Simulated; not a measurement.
# AlH4 (doublet): from Hartree-Fock to the top rungs at distance Al1–H4 along a hydrogen transfer = 1.893 Å, cc-pVDZ

Aim: climb from Hartree-Fock through coupled cluster and multireference methods for AlH4 (doublet) at one geometry and basis, and see what each rung misses.

The runs use an electronic-structure code, Gaussian basis; cc-pVDZ, core rule «outside noble gas», up to 5 orbitals frozen.

To be run: UHF; CCSD(T) on ROHF; CCSD(T) on UHF; BCCD(T) on ROHF; CISD; CCSDT(Q) on ROHF; CCSDT(Q) on UHF; CCSDTQ on ROHF; CCSDTQ on UHF; CASSCF and MRCISD+Q, 3 electrons in 3 orbitals; CASSCF and NEVPT2, 3 electrons in 3 orbitals; CASSCF and MRCISD+Q, 7 electrons in 8 orbitals; CASSCF and NEVPT2, 7 electrons in 8 orbitals; Full CI.

8 further runs of the same task are left out: 8 for a known fault of the program.

## (1) What is computed

The geometry derives from fragments relaxed apart (PBE0/def2-TZVP) and kept rigid, so it is no stationary point. A hydrogen atom is moved between rigid fragments.

5 atoms, charge 0, spin multiplicity 2.

Atoms are counted from 1 here; the program's logs count them from 0.

Bond lengths: Al1–H2 1.586 Å, Al1–H3 1.586 Å, Al1–H4 1.893 Å, H4–H5 0.745 Å. Angles: H2–Al1–H3 120.0°, H2–Al1–H4 120.0°, H3–Al1–H4 120.0°, Al1–H4–H5 180.0°.

In the tables R marks a restricted open-shell determinant and U an unrestricted one; 'pair' is the active space of 3 electrons in 3 orbitals; 'valence' is the active space of 7 electrons in 8 orbitals; energies count from the table's Hartree-Fock row.

## (2) UHF

in.yaml

```yaml
crystal:
  periodic: [false, false, false]
  atoms:
    - {symbol: Al, position_ang: [-0.095718, 0.000000, 0.000000]}
    - {symbol: H, position_ang: [-0.888642, 1.373384, 0.000000]}
    - {symbol: H, position_ang: [-0.888642, -1.373384, 0.000000]}
    - {symbol: H, position_ang: [1.797282, 0.000000, 0.000000]}
    - {symbol: H, position_ang: [2.542282, 0.000000, 0.000000]}
basis:
  gaussian: {orbitals: cc-pVDZ}
magnetization: {spin_polarized: true, initial_magnetization: 1}
hamiltonian: {xc: hf}
output: {orbitals: {seedname: orbitals}}
```

The run is started by

```console
$ dft run in.yaml --threads 1 --pin off --events-out ev --progress --plain --max-ram 2816MiB --backend cpu
```

Output:

```text
Functional definition: HF
  name "HF"
  cite "Fock, Z. Phys. 61, 126 (1930) doi:10.1007/BF01340294"
  parent pbe
  exchange = exact_x
  correlation = 0
350 factors; integrals over basis functions are off by at most 1.2e-3 eV
mean field evaluation 1: about -6642.0543 eV, gradient 6.9e0 eV
mean field evaluation 2: about -6642.0553 eV, gradient 6.9e0 eV
mean field evaluation 4: about -6642.7089 eV, gradient 6.1e-1 eV
mean field evaluation 8: about -6642.7182 eV, gradient 2.5e-2 eV
mean field evaluation 16: about -6642.6081 eV, gradient 6.6e-1 eV
mean field evaluation 32: about -6641.6816 eV, gradient 2.1e0 eV
mean field -6642.71825612 eV, -244.1153933161 hartree, gradient 3.2e-5 eV, S^2 0.762139; 3 other end points of the search recorded, 0 dependent functions left out
reference -6642.71825612 eV, -244.1153933161 hartree; 9, 8 occupied and 29, 30 virtual orbitals, 350 factors
Total energy: -6642.71825612 eV, -244.1153933161 hartree
```

Wall time 0.28 s (1 thread of AMD EPYC 7R13, shared host).

From the report: ⟨S²⟩ of the determinant 0.762 (pure doublet: 0.75).

## (3) CCSD(T) on ROHF

in.yaml, as its differences from that of step 2:

```diff
@@ -10,4 +10,4 @@
   gaussian: {orbitals: cc-pVDZ}
-magnetization: {spin_polarized: true, initial_magnetization: 1}
-hamiltonian: {xc: hf}
-output: {orbitals: {seedname: orbitals}}
+magnetization: {spin_polarized: false, initial_magnetization: 1}
+correlation: {method: ccsd_t, electrons: outside_noble_gas}
+output: {forces: true}
```

Launched as before.

Output:

```text
Functional definition: HF
  name "HF"
  cite "Fock, Z. Phys. 61, 126 (1930) doi:10.1007/BF01340294"
  parent pbe
  exchange = exact_x
  correlation = 0
350 factors; integrals over basis functions are off by at most 1.2e-3 eV
mean field evaluation 1: about -6642.0458 eV, gradient 7.9e0 eV
mean field evaluation 2: about -6642.0467 eV, gradient 7.9e0 eV
mean field evaluation 4: about -6642.6295 eV, gradient 3.3e-1 eV
mean field evaluation 8: about -6642.6312 eV, gradient 2.1e-4 eV
mean field evaluation 16: about -6641.1685 eV, gradient 7.1e0 eV
mean field evaluation 32: about -6642.5511 eV, gradient 1.8e0 eV
mean field evaluation 64: about -6642.6287 eV, gradient 4.4e-1 eV
mean field -6642.63116447 eV, -244.1121927573 hartree, gradient 1.2e-6 eV, S^2 0.750000; 6 other end points of the search recorded, 0 dependent functions left out
mean field evaluation 96: about -6642.2462 eV, gradient 1.4e0 eV
determinant -6642.63116447 eV, -244.1121927573 hartree, with singles and doubles -6645.87869173 eV, -244.2315371828 hartree
determinant -6641.67970637 eV, -244.0772273168 hartree, with singles and doubles -6645.07843895 eV, -244.2021284353 hartree
5 core orbitals not correlated: weight in the atoms' cores, before any rotation towards them, 1.000 or more for the frozen orbitals, at most 0.000 for the correlated occupied ones
reference -6642.63116447 eV, -244.1121927573 hartree; 4, 3 occupied and 29, 30 virtual orbitals, 350 factors
second order -2.43332345 eV of doubles, -0.04251993 eV of singles
cycle   1  -3.24756112 eV  change   -3.4e-5 eV  update   3.1e-4
cycle   2  -3.24763498 eV  change   -7.4e-5 eV  update   2.0e-4
cycle   3  -3.24764350 eV  change   -8.5e-6 eV  update   6.4e-5
cycle   4  -3.24763336 eV  change    1.0e-5 eV  update   2.4e-5
cycle   5  -3.24764411 eV  change   -1.1e-5 eV  update   5.8e-6
cycle   6  -3.24765063 eV  change   -6.5e-6 eV  update   1.6e-6
cycle   7  -3.24765199 eV  change   -1.4e-6 eV  update   5.4e-7
cycle   8  -3.24765138 eV  change    6.0e-7 eV  update   2.2e-7
perturbative correction -0.04359880 eV, -0.0016022264 hartree
the calculation of the forces begins
Total energy: -6645.92241466 eV, -244.2331439707 hartree
Atom 0 at    -0.095718     0.000000     0.000000 Å, force    -1.275251     0.000000     0.000000 eV/Å
Atom 1 at    -0.888642     1.373384     0.000000 Å, force    -0.259262     0.223823     0.000000 eV/Å
Atom 2 at    -0.888642    -1.373384     0.000000 Å, force    -0.259262    -0.223823     0.000000 eV/Å
Atom 3 at     1.797282     0.000000     0.000000 Å, force    -0.793411    -0.000000    -0.000000 eV/Å
Atom 4 at     2.542282     0.000000     0.000000 Å, force     2.587187    -0.000000     0.000000 eV/Å
Dipole moment:     0.157615    -0.000000     0.000000 e Å
```

It took 2.2 s on 1 thread of AMD EPYC 7R13, shared host.

From the report: correlation -3.2913 eV; T1 0.019; largest double amplitude 0.03.

## (4) CCSD(T) on UHF

in.yaml, as its differences from that of step 3:

```diff
@@ -10,3 +10,3 @@
   gaussian: {orbitals: cc-pVDZ}
-magnetization: {spin_polarized: false, initial_magnetization: 1}
+magnetization: {spin_polarized: true, initial_magnetization: 1}
 correlation: {method: ccsd_t, electrons: outside_noble_gas}
```

The command is unchanged.

Output:

```text
Functional definition: HF
  name "HF"
  cite "Fock, Z. Phys. 61, 126 (1930) doi:10.1007/BF01340294"
  parent pbe
  exchange = exact_x
  correlation = 0
350 factors; integrals over basis functions are off by at most 1.2e-3 eV
mean field evaluation 1: about -6642.0543 eV, gradient 6.9e0 eV
mean field evaluation 2: about -6642.0553 eV, gradient 6.9e0 eV
mean field evaluation 4: about -6642.7089 eV, gradient 6.1e-1 eV
mean field evaluation 8: about -6642.7182 eV, gradient 2.5e-2 eV
mean field evaluation 16: about -6642.7154 eV, gradient 2.6e-1 eV
mean field evaluation 32: about -6642.6143 eV, gradient 1.5e0 eV
mean field evaluation 64: about -6641.7889 eV, gradient 5.2e-2 eV
mean field -6642.71825612 eV, -244.1153933161 hartree, gradient 1.4e-6 eV, S^2 0.762138; 6 other end points of the search recorded, 0 dependent functions left out
determinant -6642.71825612 eV, -244.1153933161 hartree, with singles and doubles -6645.87958412 eV, -244.2315699774 hartree
determinant -6641.78903512 eV, -244.0812450744 hartree, with singles and doubles -6645.08035435 eV, -244.2021988253 hartree
5 core orbitals not correlated: weight in the atoms' cores, before any rotation towards them, 1.000 or more for the frozen orbitals, at most 0.000 for the correlated occupied ones
reference -6642.71825612 eV, -244.1153933161 hartree; 4, 3 occupied and 29, 30 virtual orbitals, 350 factors
second order -2.39107563 eV of doubles, -0.00000000 eV of singles
cycle   1  -3.16136444 eV  change   -3.6e-5 eV  update   3.2e-4
cycle   2  -3.16142658 eV  change   -6.2e-5 eV  update   2.0e-4
cycle   3  -3.16142859 eV  change   -2.0e-6 eV  update   6.5e-5
cycle   4  -3.16141660 eV  change    1.2e-5 eV  update   2.5e-5
cycle   5  -3.16142877 eV  change   -1.2e-5 eV  update   6.6e-6
cycle   6  -3.16143748 eV  change   -8.7e-6 eV  update   2.0e-6
cycle   7  -3.16143955 eV  change   -2.1e-6 eV  update   6.7e-7
cycle   8  -3.16143883 eV  change    7.2e-7 eV  update   2.6e-7
perturbative correction -0.04253270 eV, -0.0015630478 hartree
the calculation of the forces begins
Total energy: -6645.92222765 eV, -244.2331370981 hartree
Atom 0 at    -0.095718     0.000000     0.000000 Å, force    -1.276260     0.000000    -0.000000 eV/Å
Atom 1 at    -0.888642     1.373384     0.000000 Å, force    -0.259144     0.223639     0.000000 eV/Å
Atom 2 at    -0.888642    -1.373384     0.000000 Å, force    -0.259144    -0.223639     0.000000 eV/Å
Atom 3 at     1.797282     0.000000     0.000000 Å, force    -0.790228    -0.000000     0.000000 eV/Å
Atom 4 at     2.542282     0.000000     0.000000 Å, force     2.584775    -0.000000    -0.000000 eV/Å
Dipole moment:     0.157664    -0.000000    -0.000000 e Å
```

Wall time 1.3 s (1 thread of AMD EPYC 7R13, shared host).

From the report: ⟨S²⟩ of the determinant 0.762 (pure doublet: 0.75); correlation -3.2040 eV; T1 0.014; largest double amplitude 0.03.

## (5) BCCD(T) on ROHF

in.yaml, as its differences from that of step 4:

```diff
@@ -10,4 +10,3 @@
   gaussian: {orbitals: cc-pVDZ}
-magnetization: {spin_polarized: true, initial_magnetization: 1}
-correlation: {method: ccsd_t, electrons: outside_noble_gas}
-output: {forces: true}
+magnetization: {spin_polarized: false, initial_magnetization: 1}
+correlation: {method: bccd_t, electrons: outside_noble_gas}
```

Launched as before.

Output:

```text
Functional definition: HF
  name "HF"
  cite "Fock, Z. Phys. 61, 126 (1930) doi:10.1007/BF01340294"
  parent pbe
  exchange = exact_x
  correlation = 0
350 factors; integrals over basis functions are off by at most 1.2e-3 eV
mean field evaluation 1: about -6642.0458 eV, gradient 7.9e0 eV
mean field evaluation 2: about -6642.0467 eV, gradient 7.9e0 eV
mean field evaluation 4: about -6642.6295 eV, gradient 3.3e-1 eV
mean field evaluation 8: about -6642.6312 eV, gradient 2.1e-4 eV
mean field evaluation 16: about -6641.1685 eV, gradient 7.1e0 eV
mean field evaluation 32: about -6642.5511 eV, gradient 1.8e0 eV
mean field evaluation 64: about -6642.6287 eV, gradient 4.4e-1 eV
mean field -6642.63116447 eV, -244.1121927573 hartree, gradient 1.2e-6 eV, S^2 0.750000; 6 other end points of the search recorded, 0 dependent functions left out
mean field evaluation 96: about -6642.2462 eV, gradient 1.4e0 eV
determinant -6642.63116447 eV, -244.1121927573 hartree, with singles and doubles -6645.87869173 eV, -244.2315371828 hartree
determinant -6641.67970637 eV, -244.0772273168 hartree, with singles and doubles -6645.07843895 eV, -244.2021284353 hartree
5 core orbitals not correlated: weight in the atoms' cores, before any rotation towards them, 1.000 or more for the frozen orbitals, at most 0.000 for the correlated occupied ones
reference -6642.63116447 eV, -244.1121927573 hartree; 4, 3 occupied and 29, 30 virtual orbitals, 350 factors
second order -2.43332345 eV of doubles, -0.04251993 eV of singles
cycle   1  -3.24831472 eV  change   -7.9e-4 eV  update   2.9e-3
cycle   2  -3.24715418 eV  change    1.2e-3 eV  update   1.2e-3
cycle   3  -3.24678727 eV  change    3.7e-4 eV  update   5.0e-4
cycle   4  -3.24682057 eV  change   -3.3e-5 eV  update   1.3e-4
cycle   5  -3.24682697 eV  change   -6.4e-6 eV  update   4.0e-5
cycle   6  -3.24683359 eV  change   -6.6e-6 eV  update   1.7e-5
cycle   7  -3.24684029 eV  change   -6.7e-6 eV  update   7.0e-6
perturbative correction -0.04430272 eV, -0.0016280950 hartree
Total energy: -6645.92230748 eV, -244.2331400320 hartree
```

Run time: 0.98 s. Hardware: 1 thread of AMD EPYC 7R13, shared host.

From the report: correlation -3.2911 eV; largest double amplitude 0.03.

## (6) CISD

in.yaml, as its differences from that of step 5:

```diff
@@ -11,2 +11,2 @@
 magnetization: {spin_polarized: false, initial_magnetization: 1}
-correlation: {method: bccd_t, electrons: outside_noble_gas}
+correlation: {active_space: {ras: {orbitals: [3, 1, 29], electrons: 7, max_holes: 2, max_particles: 2}, fixed_orbitals: true}}
```

The command is unchanged.

Output:

```text
Functional definition: HF
  name "HF"
  cite "Fock, Z. Phys. 61, 126 (1930) doi:10.1007/BF01340294"
  parent pbe
  exchange = exact_x
  correlation = 0
350 factors; integrals over basis functions are off by at most 1.2e-3 eV
mean field evaluation 1: about -6642.0458 eV, gradient 7.9e0 eV
mean field evaluation 2: about -6642.0467 eV, gradient 7.9e0 eV
mean field evaluation 4: about -6642.6295 eV, gradient 3.3e-1 eV
mean field evaluation 8: about -6642.6312 eV, gradient 2.1e-4 eV
mean field evaluation 16: about -6641.6797 eV, gradient 1.3e-5 eV
mean field evaluation 32: about -6641.6797 eV, gradient 1.7e-6 eV
mean field -6642.63116447 eV, -244.1121927573 hartree, gradient 1.2e-6 eV, S^2 0.750000; 6 other end points of the search recorded, 0 dependent functions left out
reference -6642.63116447 eV, -244.1121927573 hartree; 9, 8 occupied and 29, 30 virtual orbitals, 350 factors
state -6645.74443456 eV, -244.2266033226 hartree
Total energy: -6645.74443456 eV, -244.2266033226 hartree
```

Wall time 0.67 s (1 thread of AMD EPYC 7R13, shared host).

From the report: 6,194 determinants.

## (7) CCSDT(Q) on ROHF

in.yaml, as its differences from that of step 6:

```diff
@@ -11,2 +11,2 @@
 magnetization: {spin_polarized: false, initial_magnetization: 1}
-correlation: {active_space: {ras: {orbitals: [3, 1, 29], electrons: 7, max_holes: 2, max_particles: 2}, fixed_orbitals: true}}
+correlation: {method: ccsdt_q, electrons: outside_noble_gas}
```

Same command.

Output:

```text
Functional definition: HF
  name "HF"
  cite "Fock, Z. Phys. 61, 126 (1930) doi:10.1007/BF01340294"
  parent pbe
  exchange = exact_x
  correlation = 0
667 factors; integrals over basis functions are off by at most 2.3e-7 eV
mean field evaluation 1: about -6642.0456 eV, gradient 7.9e0 eV
mean field evaluation 2: about -6642.0467 eV, gradient 7.9e0 eV
mean field evaluation 4: about -6642.6294 eV, gradient 3.3e-1 eV
mean field evaluation 8: about -6642.6312 eV, gradient 2.4e-4 eV
mean field evaluation 16: about -6641.1686 eV, gradient 7.1e0 eV
mean field evaluation 32: about -6642.5513 eV, gradient 1.8e0 eV
mean field evaluation 64: about -6642.6288 eV, gradient 4.4e-1 eV
mean field -6642.63120587 eV, -244.1121942788 hartree, gradient 1.2e-6 eV, S^2 0.750000; 6 other end points of the search recorded, 0 dependent functions left out
mean field evaluation 96: about -6642.2462 eV, gradient 1.4e0 eV
determinant -6642.63120587 eV, -244.1121942788 hartree, with singles and doubles -6645.87872250 eV, -244.2315383134 hartree
determinant -6641.67974194 eV, -244.0772286239 hartree, with singles and doubles -6645.07846213 eV, -244.2021292872 hartree
5 core orbitals not correlated: weight in the atoms' cores, before any rotation towards them, 1.000 or more for the frozen orbitals, at most 0.000 for the correlated occupied ones
reference -6642.63120587 eV, -244.1121942788 hartree; 4, 3 occupied and 29, 30 virtual orbitals, 667 factors
second order -2.43336167 eV of doubles, -0.04252015 eV of singles
cycle   1  -3.02383691 eV  change   -5.5e-1 eV  update   5.9e-2
cycle   2  -3.28663852 eV  change   -2.6e-1 eV  update   2.6e-2
cycle   3  -3.30329306 eV  change   -1.7e-2 eV  update   9.0e-3
cycle   4  -3.30764279 eV  change   -4.3e-3 eV  update   3.7e-3
cycle   5  -3.30646548 eV  change    1.2e-3 eV  update   1.4e-3
cycle   6  -3.30632733 eV  change    1.4e-4 eV  update   6.3e-4
cycle   7  -3.30675907 eV  change   -4.3e-4 eV  update   2.5e-4
cycle   8  -3.30683567 eV  change   -7.7e-5 eV  update   9.3e-5
cycle   9  -3.30678073 eV  change    5.5e-5 eV  update   3.6e-5
cycle  10  -3.30677603 eV  change    4.7e-6 eV  update   1.5e-5
cycle  11  -3.30677811 eV  change   -2.1e-6 eV  update   6.2e-6
cycle  12  -3.30677856 eV  change   -4.5e-7 eV  update   2.1e-6
cycle  13  -3.30677880 eV  change   -2.3e-7 eV  update   9.4e-7
cycle  14  -3.30677789 eV  change    9.1e-7 eV  update   3.8e-7
cycle  15  -3.30677767 eV  change    2.2e-7 eV  update   1.5e-7
perturbative correction -0.00084248 eV, -0.0000309605 hartree
Total energy: -6645.93882602 eV, -244.2337470772 hartree
```

Wall time 4.8 s (1 thread of AMD EPYC 7R13, shared host).

From the report: correlation -3.3076 eV; T1 0.019; largest double amplitude 0.04.

## (8) CCSDT(Q) on UHF

in.yaml, as its differences from that of step 7:

```diff
@@ -10,3 +10,3 @@
   gaussian: {orbitals: cc-pVDZ}
-magnetization: {spin_polarized: false, initial_magnetization: 1}
+magnetization: {spin_polarized: true, initial_magnetization: 1}
 correlation: {method: ccsdt_q, electrons: outside_noble_gas}
```

Launched as before.

Output:

```text
Functional definition: HF
  name "HF"
  cite "Fock, Z. Phys. 61, 126 (1930) doi:10.1007/BF01340294"
  parent pbe
  exchange = exact_x
  correlation = 0
667 factors; integrals over basis functions are off by at most 2.3e-7 eV
mean field evaluation 1: about -6642.0541 eV, gradient 6.9e0 eV
mean field evaluation 2: about -6642.0553 eV, gradient 6.9e0 eV
mean field evaluation 4: about -6642.7089 eV, gradient 6.1e-1 eV
mean field evaluation 8: about -6642.7183 eV, gradient 2.5e-2 eV
mean field evaluation 16: about -6642.7151 eV, gradient 2.6e-1 eV
mean field evaluation 32: about -6642.6134 eV, gradient 1.5e0 eV
mean field evaluation 64: about -6641.7890 eV, gradient 5.3e-2 eV
mean field -6642.71829787 eV, -244.1153948504 hartree, gradient 1.4e-6 eV, S^2 0.762139; 6 other end points of the search recorded, 0 dependent functions left out
determinant -6642.71829787 eV, -244.1153948504 hartree, with singles and doubles -6645.87961483 eV, -244.2315711059 hartree
determinant -6641.78907151 eV, -244.0812464117 hartree, with singles and doubles -6645.08037795 eV, -244.2021996924 hartree
5 core orbitals not correlated: weight in the atoms' cores, before any rotation towards them, 1.000 or more for the frozen orbitals, at most 0.000 for the correlated occupied ones
reference -6642.71829787 eV, -244.1153948504 hartree; 4, 3 occupied and 29, 30 virtual orbitals, 667 factors
second order -2.39111325 eV of doubles, -0.00000000 eV of singles
cycle   1  -2.93113646 eV  change   -5.4e-1 eV  update   5.9e-2
cycle   2  -3.19726036 eV  change   -2.7e-1 eV  update   2.6e-2
cycle   3  -3.21620454 eV  change   -1.9e-2 eV  update   9.1e-3
cycle   4  -3.22054764 eV  change   -4.3e-3 eV  update   3.6e-3
cycle   5  -3.21958623 eV  change    9.6e-4 eV  update   1.5e-3
cycle   6  -3.21951170 eV  change    7.5e-5 eV  update   6.2e-4
cycle   7  -3.21989269 eV  change   -3.8e-4 eV  update   2.5e-4
cycle   8  -3.21995788 eV  change   -6.5e-5 eV  update   9.9e-5
cycle   9  -3.21989658 eV  change    6.1e-5 eV  update   3.6e-5
cycle  10  -3.21989247 eV  change    4.1e-6 eV  update   1.5e-5
cycle  11  -3.21989427 eV  change   -1.8e-6 eV  update   6.7e-6
cycle  12  -3.21989542 eV  change   -1.2e-6 eV  update   2.4e-6
cycle  13  -3.21989559 eV  change   -1.6e-7 eV  update   1.0e-6
cycle  14  -3.21989460 eV  change    9.9e-7 eV  update   3.9e-7
cycle  15  -3.21989437 eV  change    2.4e-7 eV  update   1.6e-7
perturbative correction -0.00091947 eV, -0.0000337898 hartree
Total energy: -6645.93911170 eV, -244.2337575756 hartree
```

Wall time 4.2 s (1 thread of AMD EPYC 7R13, shared host).

From the report: ⟨S²⟩ of the determinant 0.762 (pure doublet: 0.75); correlation -3.2208 eV; T1 0.014; largest double amplitude 0.04.

(Continued in part 2 of 2.)
